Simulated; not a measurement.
# C, first-principles data

C:
Space group Fd-3m, origin choice 1 (No. 227); a = b = c = 3.572 Å, α = β = γ = 90.00°

```tsv
atom	site	symmetry	x	y	z
C	8a	-43m	0.0000	0.0000	0.0000
```
(The calculation used a cell of 2 atoms; values per cell refer to that cell.)

Space group Fd-3m (No. 227), diamond; conventional cell a = 3.572 Å, b = 3.572 Å, c = 3.572 Å, α = 90.00°, β = 90.00°, γ = 90.00°.

Method: the unnamed program at the PBE level (PAW). The cell and atoms are relaxed at this level. Other levels are named where they apply.

### Cell and energy

```json
{
 "volume_per_atom": "5.69 Å³",
 "density": "3.50 g/cm³"
}
```

### Electronic structure

```json
{
 "band_gap": "4.13 eV (indirect)",
 "valence_band_maximum": "at Γ",
 "conduction_band_minimum": "on the Γ–X line, 73 % of the way from Γ (6 equivalent valleys)",
 "smallest_direct_gap_on_the_standard_path": "5.58 eV"
}
```

Measured values beside these (the calculation is for a static lattice, so differences also hold thermal and zero-point effects unless the basis says static lattice):

| quantity | measured | PBE | basis and source |
|---|---|---|---|
| gap (eV) | 5.48 | 4.13 | 0 K or low temperature; as given in arXiv:1206.3780 |
| a (Å) | 3.553 | 3.572 | static lattice; 0 K; static lattice: zero-point anharmonic expansion removed; as given in Daniel Mejia-Rodriguez, S. B. Trickey, Physical review. B. (2018), arXiv:1807.09216 |

The cell was relaxed with PBE under the symmetry of its start.

Potentials: the later of the program's two PAW sets.
